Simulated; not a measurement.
**AlNH2 (singlet): correlated methods under varied settings at distance Al1–H3 = 3.438 Å**

What do other methods and options give for AlNH2 (singlet) at this geometry, and how long do they take?

Program: an electronic-structure code, Gaussian basis. Level of theory: the settings change from run to run. These are calculated values, not measurements.

25 further runs of the same task are left out: 2 for a mislabelled method, 14 that didn't finish, 9 set aside as unsound or not needed.

### Step 1. What is computed

The geometry derives from a PBE0/def2-TZVP stationary point (not a proven minimum). One bond is set to the value named and the two fragments are kept rigid.

4 atoms, charge 0, spin multiplicity 1.

Atoms are counted from 1 here; the program's logs count them from 0.

Bond lengths: Al1–N2 1.614 Å, N2–H4 0.997 Å. Angles: Al1–N2–H4 169.2°.

### Step 2. CCSDT on RHF/cc-pVDZ

Contents of in.yaml:

```yaml
crystal:
  periodic: [false, false, false]
  atoms:
    - {symbol: Al, position_ang: [0.000000, -0.056445, 0.195852]}
    - {symbol: N, position_ang: [0.000000, 0.002789, -1.417034]}
    - {symbol: H, position_ang: [0.000000, 0.202386, 3.624094]}
    - {symbol: H, position_ang: [0.000000, -0.148729, -2.402911]}
basis:
  gaussian: {orbitals: cc-pVDZ}
magnetization: {spin_polarized: false}
correlation: {method: ccsdt, electrons: valence}
```

Run with:

```console
dft run in.yaml --threads 1 --pin off --events-out ev --progress --plain --max-ram 2393MiB
```

The program printed:

```text
Functional definition: HF
  name "HF"
  cite "Fock, Z. Phys. 61, 126 (1930) doi:10.1007/BF01340294"
  parent pbe
  exchange = exact_x
  correlation = 0
750 factors; integrals over basis functions are off by at most 1.5e-7 eV
mean field evaluation 1: about -8080.4141 eV, gradient 5.1e1 eV
mean field evaluation 2: about -8080.4161 eV, gradient 5.1e1 eV
mean field evaluation 4: about -8086.8523 eV, gradient 2.0e1 eV
mean field evaluation 8: about -8089.0905 eV, gradient 2.1e-1 eV
mean field evaluation 16: about -8080.4152 eV, gradient 5.1e1 eV
mean field evaluation 32: about -8089.0919 eV, gradient 2.0e-6 eV
mean field evaluation 64: about -8085.8585 eV, gradient 1.0e-2 eV
mean field evaluation 96: about -8085.8564 eV, gradient 1.2e-1 eV
mean field -8089.09194633 eV, -297.2686460443 hartree, gradient 2.2e-6 eV, S^2 0.000000; 3 other end points of the search recorded, 0 dependent functions left out; unrestricted orbitals would lower it
mean field evaluation 128: about -8091.7160 eV, gradient 1.3e-1 eV
determinant -8089.09194633 eV, -297.2686460443 hartree, with singles and doubles -8097.83653332 eV, -297.5900036889 hartree
determinant -8085.85851266 eV, -297.1498195484 hartree, with singles and doubles -8095.87595572 eV, -297.5179537909 hartree
mean field evaluation 160: about -8091.7162 eV, gradient 1.4e-2 eV
mean field evaluation 192: about -8092.2675 eV, gradient 2.3e-1 eV
mean field evaluation 224: about -8083.1605 eV, gradient 1.6e1 eV
mean field evaluation 256: about -8092.1563 eV, gradient 4.7e-1 eV
mean field evaluation 288: about -8092.2084 eV, gradient 5.4e-1 eV
mean field evaluation 320: about -8092.2201 eV, gradient 8.5e-2 eV
mean field evaluation 352: about -8086.2972 eV, gradient 1.5e1 eV
mean field evaluation 384: about -8087.8138 eV, gradient 7.6e0 eV
mean field evaluation 416: about -8092.2805 eV, gradient 1.1e-1 eV
unrestricted determinant -8092.28732194 eV, -297.3860739320 hartree, S^2 1.1934
6 core orbitals not correlated: weight in the atoms' cores, before any rotation towards them, 1.000 or more for the frozen orbitals, at most 0.000 for the correlated occupied ones
reference -8089.09194633 eV, -297.2686460443 hartree; 5, 5 occupied and 31, 31 virtual orbitals, 750 factors
second order -7.47812958 eV of doubles, -0.00000000 eV of singles
cycle   1  -7.40122159 eV  change   -7.4e-1 eV  update   1.7e-1
cycle   2  -8.17393929 eV  change   -7.7e-1 eV  update   1.2e-1
cycle   3  -8.45375705 eV  change   -2.8e-1 eV  update   9.1e-2
cycle   4  -8.74143665 eV  change   -2.9e-1 eV  update   6.6e-2
cycle   5  -8.92949244 eV  change   -1.9e-1 eV  update   4.9e-2
cycle   6  -9.28238103 eV  change   -3.5e-1 eV  update   3.5e-2
cycle   7  -9.24661514 eV  change    3.6e-2 eV  update   9.5e-3
cycle   8  -9.23366520 eV  change    1.3e-2 eV  update   7.6e-3
cycle   9  -9.26933716 eV  change   -3.6e-2 eV  update   5.8e-3
cycle  10  -9.28132435 eV  change   -1.2e-2 eV  update   4.5e-3
cycle  11  -9.24579867 eV  change    3.6e-2 eV  update   4.2e-3
cycle  12  -9.24509108 eV  change    7.1e-4 eV  update   4.2e-3
cycle  13  -9.27260533 eV  change   -2.8e-2 eV  update   4.0e-3
cycle  14  -9.27192548 eV  change    6.8e-4 eV  update   2.1e-3
cycle  15  -9.27313732 eV  change   -1.2e-3 eV  update   1.8e-3
cycle  16  -9.27137617 eV  change    1.8e-3 eV  update   1.6e-3
cycle  17  -9.27185921 eV  change   -4.8e-4 eV  update   7.5e-4
cycle  18  -9.27187125 eV  change   -1.2e-5 eV  update   3.7e-4
cycle  19  -9.27184333 eV  change    2.8e-5 eV  update   1.7e-4
cycle  20  -9.27186130 eV  change   -1.8e-5 eV  update   9.6e-5
cycle  21  -9.27188032 eV  change   -1.9e-5 eV  update   5.2e-5
cycle  22  -9.27192857 eV  change   -4.8e-5 eV  update   2.8e-5
cycle  23  -9.27192600 eV  change    2.6e-6 eV  update   1.7e-5
cycle  24  -9.27193473 eV  change   -8.7e-6 eV  update   6.1e-6
cycle  25  -9.27194229 eV  change   -7.6e-6 eV  update   3.8e-6
cycle  26  -9.27194967 eV  change   -7.4e-6 eV  update   1.8e-6
cycle  27  -9.27195199 eV  change   -2.3e-6 eV  update   1.3e-6
cycle  28  -9.27195562 eV  change   -3.6e-6 eV  update   9.5e-7
cycle  29  -9.27195588 eV  change   -2.6e-7 eV  update   6.0e-7
WARN: these amplitudes may be one of several solutions (largest doubles amplitude 0.64, level shift 2.73 eV)
Total energy: -8098.36390221 eV, -297.6093841380 hartree
```

Wall time 8 s (1 thread of Arm Neoverse V1, shared host).

From the report: correlation -9.2720 eV; T1 0.060; largest double amplitude 0.64. The report flags that the cluster equations may have other roots.

### Step 3. MP2 on RHF/6-31G

Changes to in.yaml since step 2:

```diff
@@ -8,4 +8,5 @@
 basis:
-  gaussian: {orbitals: cc-pVDZ}
+  gaussian: {orbitals: 6-31G}
 magnetization: {spin_polarized: false}
-correlation: {method: ccsdt, electrons: valence}
+correlation: {method: mp2, electrons: outside_noble_gas}
+output: {forces: true}
```

Launched as before.

The program printed:

```text
Functional definition: HF
  name "HF"
  cite "Fock, Z. Phys. 61, 126 (1930) doi:10.1007/BF01340294"
  parent pbe
  exchange = exact_x
  correlation = 0
337 factors; integrals over basis functions are off by at most 2.4e-4 eV
mean field evaluation 1: about -8078.5246 eV, gradient 5.1e1 eV
mean field evaluation 2: about -8078.5298 eV, gradient 5.1e1 eV
mean field evaluation 4: about -8085.4129 eV, gradient 2.0e1 eV
mean field evaluation 8: about -8087.6950 eV, gradient 1.6e-1 eV
mean field evaluation 16: about -8074.6104 eV, gradient 4.4e1 eV
mean field evaluation 32: about -8083.6830 eV, gradient 1.1e1 eV
mean field -8087.69634050 eV, -297.2173584760 hartree, gradient 2.3e-6 eV, S^2 0.000000; 3 other end points of the search recorded, 0 dependent functions left out; unrestricted orbitals would lower it
mean field evaluation 64: about -8090.5241 eV, gradient 6.9e-4 eV
unrestricted determinant -8090.52406359 eV, -297.3212753828 hartree, S^2 1.3711
6 core orbitals not correlated: weight in the atoms' cores, before any rotation towards them, 1.000 or more for the frozen orbitals, at most 0.000 for the correlated occupied ones
reference -8087.69634050 eV, -297.2173584760 hartree; 5, 5 occupied and 15, 15 virtual orbitals, 337 factors
second order -5.64942806 eV of doubles, -0.00000000 eV of singles
the calculation of the forces begins
Total energy: -8093.34576856 eV, -297.4249711279 hartree
Atom 0 at     0.000000    -0.056445     0.195852 Å, force     0.000000    -0.167510     3.942225 eV/Å
Atom 1 at     0.000000     0.002789    -1.417034 Å, force    -0.000000     0.385455    -2.284268 eV/Å
Atom 2 at     0.000000     0.202386     3.624094 Å, force    -0.000000    -0.053586    -1.127744 eV/Å
Atom 3 at     0.000000    -0.148729    -2.402911 Å, force     0.000000    -0.164359    -0.530213 eV/Å
Dipole moment:     0.000000    -0.032591     0.121197 e Å
```

Wall time 0.39 s (1 thread of Arm Neoverse V1, shared host).

### Step 4. CISD/6-31G

Changes to in.yaml since step 3:

```diff
@@ -9,4 +9,3 @@
   gaussian: {orbitals: 6-31G}
-magnetization: {spin_polarized: false}
-correlation: {method: mp2, electrons: outside_noble_gas}
+correlation: {active_space: {ras: {orbitals: [5, 0, 15], electrons: 10, max_holes: 2, max_particles: 2}, fixed_orbitals: true}}
 output: {forces: true}
```

The command is unchanged.

The program printed:

```text
Functional definition: HF
  name "HF"
  cite "Fock, Z. Phys. 61, 126 (1930) doi:10.1007/BF01340294"
  parent pbe
  exchange = exact_x
  correlation = 0
337 factors; integrals over basis functions are off by at most 2.4e-4 eV
mean field evaluation 1: about -8078.5246 eV, gradient 5.1e1 eV
mean field evaluation 2: about -8078.5298 eV, gradient 5.1e1 eV
mean field evaluation 4: about -8085.4129 eV, gradient 2.0e1 eV
mean field evaluation 8: about -8087.6950 eV, gradient 1.6e-1 eV
mean field evaluation 16: about -8074.6104 eV, gradient 4.4e1 eV
mean field evaluation 32: about -8083.6830 eV, gradient 1.1e1 eV
mean field -8087.69634050 eV, -297.2173584760 hartree, gradient 2.3e-6 eV, S^2 0.000000; 3 other end points of the search recorded, 0 dependent functions left out
reference -8087.69634050 eV, -297.2173584760 hartree; 11, 11 occupied and 15, 15 virtual orbitals, 337 factors
state -8093.47877904 eV, -297.4298591729 hartree
the calculation of the forces begins
Total energy: -8093.47877904 eV, -297.4298591729 hartree
Atom 0 at     0.000000    -0.056445     0.195852 Å, force     0.000000    -0.006501     2.825511 eV/Å
Atom 1 at     0.000000     0.002789    -1.417034 Å, force    -0.000000     0.069136    -1.652477 eV/Å
Atom 2 at     0.000000     0.202386     3.624094 Å, force    -0.000000    -0.071238    -1.106345 eV/Å
Atom 3 at     0.000000    -0.148729    -2.402911 Å, force     0.000000     0.008603    -0.066688 eV/Å
Dipole moment:     0.000000    -0.063910     0.350107 e Å
```

It took 0.63 s on 1 thread of Arm Neoverse V1, shared host.

From the report: 4,396 determinants.

(Part 1 of 2 ends here.)
